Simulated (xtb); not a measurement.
Job for xtb: GFN2-xTB on NO, 2S+1 = 2, a point of a bond scan (R = 1.717 Å).

```
$ xtb mol.xyz --gfn 2 --sp --chrg 0 --uhf 1
2

N     -0.00000000    -0.00000000    -0.61062682
O      0.00000000     0.00000000     1.10676110
```

Program output:

```
[...]
           -------------------------------------------------
          |                Calculation Setup                |
           -------------------------------------------------



           -------------------------------------------------
          |                 G F N 2 - x T B                 |
           -------------------------------------------------

        Reference                      10.1021/acs.jctc.8b01176
      * Hamiltonian:
        H0-scaling (s, p, d)           1.850000    2.230000    2.230000
        zeta-weighting                 0.500000
      * Dispersion:
        s8                             2.700000
        a1                             0.520000
        a2                             5.000000
        s9                             5.000000
      * Repulsion:
        kExp                           1.500000    1.000000
        rExp                           1.000000
      * Coulomb:
        alpha                          2.000000
        third order                    shell-resolved
        anisotropic                    true
        a3                             3.000000
        a5                             4.000000
        cn-shift                       1.200000
        cn-exp                         4.000000
        max-rad                        5.000000


          ...................................................
          :                      SETUP                      :
          :.................................................:
          :  # basis functions                   8          :
          :  # atomic orbitals                   8          :
          :  # shells                            4          :
          :  # electrons                        11          :
          :  max. iterations                   250          :
          :  Hamiltonian                  GFN2-xTB          :
          :  restarted?                      false          :
          :  GBSA solvation                  false          :
          :  PC potential                    false          :
          :  electronic temp.          300.0000000     K    :
          :  accuracy                    1.0000000          :
          :  -> integral cutoff          0.2500000E+02      :
          :  -> integral neglect         0.1000000E-07      :
          :  -> SCF convergence          0.1000000E-05 Eh   :
          :  -> wf. convergence          0.1000000E-03 e    :
          :  Broyden damping             0.4000000          :
          :  net charge                          0          :
          :  unpaired electrons                  1          :
          ...................................................

 iter      E             dE          RMSdq      gap      omega  full diag
   1     -6.3182103 -0.631821E+01  0.157E+01    0.00       0.0  T
   2     -5.0079479  0.131026E+01  0.268E+01    0.00       1.0  T
   3     -6.4961111 -0.148816E+01  0.963E+00    0.00       1.0  T
   4     -6.5848553 -0.887442E-01  0.460E+00    0.00       1.0  T
   5     -6.6256315 -0.407762E-01  0.103E+00    0.00       1.0  T
   6     -6.6129288  0.127027E-01  0.260E+00    0.00       1.0  T
   7     -6.6251942 -0.122655E-01  0.649E-01    0.00       1.0  T
   8     -6.6259128 -0.718612E-03  0.222E-01    0.00       1.0  T
   9     -6.6259661 -0.532759E-04  0.139E-01    0.00       1.0  T
  10     -6.6259859 -0.197777E-04  0.960E-02    0.00       1.0  T
  11     -6.6260021 -0.162177E-04  0.278E-02    0.00       2.5  T
  12     -6.6260034 -0.131582E-05  0.993E-03    0.00       7.1  T
  13     -6.6260036 -0.193893E-06  0.284E-04    0.00     248.9  T
  14     -6.6260036 -0.153886E-09  0.241E-05    0.00    2931.3  T

   *** convergence criteria satisfied after 14 iterations ***

         #    Occupation            Energy/Eh            Energy/eV
      -------------------------------------------------------------
         1        2.0000           -0.7163772             -19.4936
         2        2.0000           -0.6481391             -17.6368
         3        2.0000           -0.5643238             -15.3560
         4        2.0000           -0.5416940             -14.7402
         5        2.0000           -0.5416940             -14.7402
         6        0.5000           -0.4789178             -13.0320 (HOMO)
         7        0.5000           -0.4789178             -13.0320 (LUMO)
         8                         -0.3345572              -9.1038
      -------------------------------------------------------------
                  HL-Gap            0.0000000 Eh            0.0000 eV
             Fermi-level           -0.4946118 Eh          -13.4591 eV

 SCC (total)                   0 d,  0 h,  0 min,  0.003 sec
 SCC setup                      ...        0 min,  0.000 sec (  4.768%)
 Dispersion                     ...        0 min,  0.000 sec (  1.005%)
 classical contributions        ...        0 min,  0.000 sec (  0.591%)
 integral evaluation            ...        0 min,  0.000 sec (  8.415%)
 iterations                     ...        0 min,  0.002 sec ( 68.187%)
 molecular gradient             ...        0 min,  0.000 sec ( 12.725%)
 printout                       ...        0 min,  0.000 sec (  3.667%)

         :::::::::::::::::::::::::::::::::::::::::::::::::::::
         ::                     SUMMARY                     ::
         :::::::::::::::::::::::::::::::::::::::::::::::::::::
         :: total energy              -6.625870760387 Eh    ::
         :: gradient norm              0.292206412483 Eh/a0 ::
         :: HOMO-LUMO gap              0.000000000845 eV    ::
         ::.................................................::
         :: SCC energy                -6.626003615006 Eh    ::
         :: -> isotropic ES            0.008541784647 Eh    ::
         :: -> anisotropic ES         -0.001767605548 Eh    ::
         :: -> anisotropic XC          0.003071307447 Eh    ::
         :: -> dispersion             -0.000231201362 Eh    ::
         :: repulsion energy           0.000132854619 Eh    ::
         :: add. restraining           0.000000000000 Eh    ::
         :: total charge               0.000000000000 e     ::
         :::::::::::::::::::::::::::::::::::::::::::::::::::::

           -------------------------------------------------
          |                Property Printout                |
           -------------------------------------------------

    * Orbital Energies and Occupations

         #    Occupation            Energy/Eh            Energy/eV
      -------------------------------------------------------------
         1        2.0000           -0.7163772             -19.4936
         2        2.0000           -0.6481391             -17.6368
         3        2.0000           -0.5643238             -15.3560
         4        2.0000           -0.5416940             -14.7402
         5        2.0000           -0.5416940             -14.7402
         6        0.5000           -0.4789178             -13.0320 (HOMO)
         7        0.5000           -0.4789178             -13.0320 (LUMO)
         8                         -0.3345572              -9.1038
      -------------------------------------------------------------
                  HL-Gap            0.0000000 Eh            0.0000 eV
             Fermi-level           -0.4946118 Eh          -13.4591 eV

     #   Z          covCN         q      C6AA      α(0)
     1   7 N        0.609     0.170    19.485     6.500
     2   8 O        0.609    -0.170    17.668     5.628

 Mol. C6AA /au·bohr⁶  :         74.120937
 Mol. C8AA /au·bohr⁸  :       1566.418391
 Mol. α(0) /au        :         12.128319


Wiberg/Mayer (AO) data.
largest (>0.10) Wiberg bond orders for each atom

 ---------------------------------------------------------------------------
Note: The following floating-point exceptions are signalling: IEEE_DENORMAL
normal termination of xtb
     #   Z sym  total        # sym  WBO       # sym  WBO       # sym  WBO
 ---------------------------------------------------------------------------
     1   7 N    2.089 --     2 O    2.089
     2   8 O    2.089 --     1 N    2.089
 ---------------------------------------------------------------------------

Topologies differ in total number of bonds
Writing topology from bond orders to xtbtopo.mol

molecular dipole:
                 x           y           z       tot (Debye)
 q only:        0.000       0.000      -0.552
   full:        0.000       0.000      -0.345       0.878
molecular quadrupole (traceless):
                xx          xy          yy          xz          yz          zz
 q only:        0.259       0.000       0.259       0.000       0.000      -0.518
  q+dip:        0.097       0.000       0.097      -0.000      -0.000      -0.195
   full:        0.430      -0.000       0.430      -0.000      -0.000      -0.859


           -------------------------------------------------
          | TOTAL ENERGY               -6.625870760387 Eh   |
          | GRADIENT NORM               0.292206412483 Eh/α |
          | HOMO-LUMO GAP               0.000000000845 eV   |
           -------------------------------------------------

------------------------------------------------------------------------
------------------------------------------------------------------------
 total:
 SCF:
```

The run finished.

Cost: very roughly 0.05 core-seconds.
